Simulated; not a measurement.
# SiN+ (triplet): inputs that go wrong at distance Si1–N2 = 6.183 Å

3 inputs are run for SiN+ (triplet) as typed; the log has to tell whether the result can be used and what must change.

Program: an electronic-structure code, Gaussian basis. Level of theory: the settings change from run to run. These are calculated values, not measurements.

19 further runs of the same task are left out: 4 for a known fault of the program, 13 that didn't finish, 2 set aside as unsound or not needed. Runs told in other sessions of the task aren't counted.

### 1 The system

The geometry derives from a PBE0/def2-TZVP stationary point (not a proven minimum). One bond is set to the value named and the two fragments are kept rigid.

2 atoms, charge 1, spin multiplicity 3.

Atoms are counted from 1 here; the program's logs count them from 0.

No contacts short enough for the rule that draws bonds.

### 2 Attempt 1

in.yaml

```yaml
crystal:
  periodic: [false, false, false]
  atoms:
    - {symbol: Si, position_ang: [0.000000, 0.000000, 0.000000]}
    - {symbol: N, position_ang: [0.000000, 0.000000, 6.183000]}
basis:
  gaussian: {orbitals: "6-31++G**", fitting: {mean_field: def2-universal-jkfit}}
total_charge: 1
magnetization: {spin_polarized: false, initial_magnetization: 2}
correlation: {method: sc_nevpt2, electrons: outside_noble_gas, active_space: {window: {electrons: 4, orbitals: 4}, places: [1, 2]}}
scf: {lower_state_search: full}
```

Launch:

```console
> dft run in.yaml --threads 1 --pin off --events-out ev --progress --plain --max-ram 2393MiB
```

The program printed:

```text
Error: invalid value for `correlation.active_space`: name one of window, places and ras
```

Run time: 0.03 s. Hardware: 1 thread of Arm Neoverse V1, shared host.

**Diagnosis.** The run was refused. The active space is defined twice. Fix: keep one definition.

### 3 Attempt 2

in.yaml

```yaml
crystal:
  periodic: [false, false, false]
  atoms:
    - {symbol: Si, position_ang: [0.000000, 0.000000, 0.000000]}
    - {symbol: N, position_ang: [0.000000, 0.000000, 6.183000]}
basis:
  gaussian: {orbitals: 6-31G}
total_charge: 1
magnetization: {spin_polarized: false, initial_magnetization: 2}
correlation: {active_space: {ras: {orbitals: [3, 2, 11], electrons: 9, max_holes: 2, max_particles: 2}, fixed_orbitals: true}}
output: {forces: true}
```

Same command.

The program printed:

```text
Functional definition: HF
  name "HF"
  cite "Fock, Z. Phys. 61, 126 (1930) doi:10.1007/BF01340294"
  parent pbe
  exchange = exact_x
  correlation = 0
272 factors; integrals over basis functions are off by at most 1.5e-4 eV
mean field evaluation 1: about -9313.7672 eV, gradient 3.5e1 eV
mean field evaluation 2: about -9313.8225 eV, gradient 3.4e1 eV
mean field evaluation 4: about -9315.0958 eV, gradient 2.7e1 eV
mean field evaluation 8: about -9315.0959 eV, gradient 2.7e1 eV
mean field evaluation 16: about -9325.2859 eV, gradient 1.4e-6 eV
mean field evaluation 32: about -9325.3077 eV, gradient 1.7e-1 eV
mean field evaluation 64: about -9327.7946 eV, gradient 1.9e-3 eV
mean field evaluation 96: about -9327.7663 eV, gradient 2.7e-6 eV
mean field evaluation 128: about -9327.7946 eV, gradient 1.7e-6 eV
mean field evaluation 160: about -9327.7952 eV, gradient 3.9e-3 eV
mean field evaluation 192: about -9327.7775 eV, gradient 1.1e-1 eV
mean field evaluation 224: about -9327.7471 eV, gradient 3.0e-2 eV
mean field evaluation 256: about -9327.7663 eV, gradient 9.8e-5 eV
mean field evaluation 288: about -9327.7950 eV, gradient 4.8e-3 eV
mean field evaluation 320: about -9327.7950 eV, gradient 4.2e-2 eV
mean field evaluation 352: about -9327.7369 eV, gradient 3.6e-1 eV
mean field evaluation 384: about -9327.7663 eV, gradient 1.3e-5 eV
mean field evaluation 416: about -9327.1428 eV, gradient 1.0e1 eV
mean field evaluation 448: about -9327.7374 eV, gradient 4.8e-1 eV
mean field evaluation 480: about -9327.7894 eV, gradient 1.1e-2 eV
mean field evaluation 512: about -9327.7894 eV, gradient 4.7e-6 eV
mean field evaluation 544: about -9327.7406 eV, gradient 2.5e-2 eV
mean field evaluation 576: about -9327.7795 eV, gradient 4.6e-2 eV
mean field -9327.79518462 eV, -342.7901504281 hartree, gradient 1.7e-6 eV, S^2 2.000000; 32 other end points of the search recorded, 0 dependent functions left out
reference -9327.79518462 eV, -342.7901504281 hartree; 11, 9 occupied and 11, 13 virtual orbitals, 272 factors
Error: 9 electrons in 16 orbitals form no window around the highest filled level of the reference
```

Wall time 0.99 s (1 thread of Arm Neoverse V1, shared host).

What is wrong: The run stopped with an error. The electron count of the restricted space is wrong. To mend it, count the correlated electrons again.

### 4 Attempt 3

in.yaml

```yaml
crystal:
  periodic: [false, false, false]
  atoms:
    - {symbol: Si, position_ang: [0.000000, 0.000000, 0.000000]}
    - {symbol: N, position_ang: [0.000000, 0.000000, 6.183000]}
basis:
  gaussian: {orbitals: def2-SVP}
total_charge: 1
magnetization: {spin_polarized: false, initial_magnetization: 2}
correlation: {method: fic_mrcisd_q, electrons: valence, active_space: {window: {electrons: 4, orbitals: 4}, states: [{multiplicity: 3, weights: [1, 1]}], root: 2}}
```

Launched as before.

The program printed:

```text
Error: the active space averages no state 2, counted from zero
```

Run time: 0.03 s. Hardware: 1 thread of Arm Neoverse V1, shared host.

Diagnosis: The run was refused. The root asked for lies beyond the states averaged. Cure: average more states or name a lower root.

### 5 Summary

| attempt | level | ended | cause | time |
| --- | --- | --- | --- | --- |
| 1 | NEVPT2(4,4)/6-31++G** | refused | the active space is defined twice | 0.03 s |
| 2 | CISD/6-31G | stopped by an error | the electron count of the restricted space is wrong | 0.99 s |
| 3 | MRCISD+Q(4,4)/def2-SVP | refused | the root asked for lies beyond the states averaged | 0.03 s |

2 refused, 1 stopped by an error.
